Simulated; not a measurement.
# OF+ (singlet): trial inputs and their diagnosis

3 inputs are run for OF+ (singlet) as typed; the log has to tell whether the result can be used and what must change.

Method: the settings change from run to run; program: unnamed code, Gaussian basis.

1 further run of the same task is left out (it didn't finish).

### Step 1. The geometry

The geometry is a PBE0/def2-TZVP stationary point (not a proven minimum).

2 atoms, charge 1, spin multiplicity 1.

Atoms are counted from 1 here; the program's logs count them from 0.

Bond lengths: O1–F2 1.208 Å.

### Step 2. Try 1

in.yaml

```yaml
crystal:
  periodic: [false, false, false]
  atoms:
    - {symbol: O, position_ang: [0.000000, 0.000000, 0.000000]}
    - {symbol: F, position_ang: [0.000000, 0.000000, 1.208300]}
basis:
  gaussian: {orbitals: cc-pVDZ}
total_charge: 1
correlation: {active_space: {window: {electrons: 40, orbitals: 30}}}
accuracy: high
```

On the command line:

```bash
dft run in.yaml --threads 1 --pin off --events-out ev --progress --plain --max-ram 2393MiB
```

Standard output:

```text
Functional definition: HF
  name "HF"
  cite "Fock, Z. Phys. 61, 126 (1930) doi:10.1007/BF01340294"
  parent pbe
  exchange = exact_x
  correlation = 0
486 factors; integrals over basis functions are off by at most 2.8e-9 eV
mean field evaluation 1: about -4721.9568 eV, gradient 3.0e1 eV
mean field evaluation 2: about -4721.9588 eV, gradient 3.0e1 eV
mean field evaluation 4: about -4723.2877 eV, gradient 3.3e0 eV
mean field evaluation 8: about -4723.3303 eV, gradient 1.6e-1 eV
mean field evaluation 16: about -4723.2939 eV, gradient 2.9e0 eV
mean field -4723.33048418 eV, -173.5791937053 hartree, gradient 1.5e-8 eV, S^2 0.000000; 2 other end points of the search recorded, 0 dependent functions left out
reference -4723.33048418 eV, -173.5791937053 hartree; 8, 8 occupied and 20, 20 virtual orbitals, 486 factors
Error: 40 electrons in 30 orbitals form no window around the highest filled level of the reference
```

Wall time 0.59 s (1 thread of AMD EPYC, shared host).

**Diagnosis.** The run stopped with an error. The active window can't be built from these electrons and orbitals. Cure: choose counts that fit the spin, the electrons and the basis.

### Step 3. Try 2

in.yaml

```yaml
crystal:
  periodic: [false, false, false]
  atoms:
    - {symbol: O, position_ang: [0.000000, 0.000000, 0.000000]}
    - {symbol: F, position_ang: [0.000000, 0.000000, 1.208300]}
basis:
  gaussian: {orbitals: def2-SVP, fitting: {mean_field: def2-universal-jkfit}}
total_charge: 1
correlation: {active_space: {window: {electrons: 40, orbitals: 30}}}
accuracy: high
scf: {lower_state_search: off}
```

Same command.

Standard output:

```text
Functional definition: HF
  name "HF"
  cite "Fock, Z. Phys. 61, 126 (1930) doi:10.1007/BF01340294"
  parent pbe
  exchange = exact_x
  correlation = 0
these checks for a lower state are left out or cut short: stability, starts, cluster_reference, orbital_swaps, neighbouring_geometries, increment
154 factors; integrals over basis functions are off by at most 9.7e-2 eV
mean field evaluation 1: about -4717.5485 eV, gradient 3.0e1 eV
mean field evaluation 2: about -4717.7623 eV, gradient 2.7e1 eV
mean field evaluation 4: about -4718.9112 eV, gradient 1.1e0 eV
mean field evaluation 8: about -4718.9250 eV, gradient 2.4e-8 eV
mean field -4718.92502827 eV, -173.4172961865 hartree, gradient 2.4e-8 eV, S^2 0.000000; 0 other end points of the search recorded, 0 dependent functions left out
reference -4718.92502827 eV, -173.4172961865 hartree; 8, 8 occupied and 20, 20 virtual orbitals, 154 factors
Error: 40 electrons in 30 orbitals form no window around the highest filled level of the reference
```

It took 0.22 s on 1 thread of AMD EPYC, shared host.

**Diagnosis.** The run stopped with an error. The active window can't be built from these electrons and orbitals. Cure: choose counts that fit the spin, the electrons and the basis.

### Step 4. Try 3

in.yaml

```yaml
crystal:
  periodic: [false, false, false]
  atoms:
    - {symbol: O, position_ang: [0.000000, 0.000000, 0.000000]}
    - {symbol: F, position_ang: [0.000000, 0.000000, 1.208300]}
basis:
  gaussian: {orbitals: "6-31G*"}
total_charge: 1
correlation: {method: fic_mrcisd_q, electrons: valence, active_space: {window: {electrons: 2, orbitals: 200}}}
```

The command is unchanged.

Standard output:

```text
Functional definition: HF
  name "HF"
  cite "Fock, Z. Phys. 61, 126 (1930) doi:10.1007/BF01340294"
  parent pbe
  exchange = exact_x
  correlation = 0
254 factors; integrals over basis functions are off by at most 9.7e-4 eV
mean field evaluation 1: about -4721.6794 eV, gradient 2.9e1 eV
mean field evaluation 2: about -4721.6834 eV, gradient 2.9e1 eV
mean field evaluation 4: about -4723.0019 eV, gradient 3.2e0 eV
mean field evaluation 8: about -4723.0435 eV, gradient 1.4e-1 eV
mean field evaluation 16: about -4723.0436 eV, gradient 1.6e-1 eV
mean field -4723.04364889 eV, -173.5686527027 hartree, gradient 3.5e-6 eV, S^2 0.000000; 2 other end points of the search recorded, 0 dependent functions left out; unrestricted orbitals would lower it
reference -4723.04364889 eV, -173.5686527027 hartree; 8, 8 occupied and 22, 22 virtual orbitals, 254 factors
Error: 2 electrons in 200 orbitals form no window around the highest filled level of the reference
```

It took 0.4 s on 1 thread of AMD EPYC, shared host.

**Diagnosis.** The run stopped with an error. The active window can't be built from these electrons and orbitals. Cure: choose counts that fit the spin, the electrons and the basis.

### Step 5. How the runs ended

| try | level | ended | cause | time |
| --- | --- | --- | --- | --- |
| 1 | CASSCF(40,30)/cc-pVDZ | stopped by an error | the active window can't be built from these electrons and orbitals | 0.59 s |
| 2 | CASSCF(40,30)/def2-SVP | stopped by an error | the active window can't be built from these electrons and orbitals | 0.22 s |
| 3 | MRCISD+Q(2,200)/6-31G* | stopped by an error | the active window can't be built from these electrons and orbitals | 0.4 s |

3 stopped by an error.
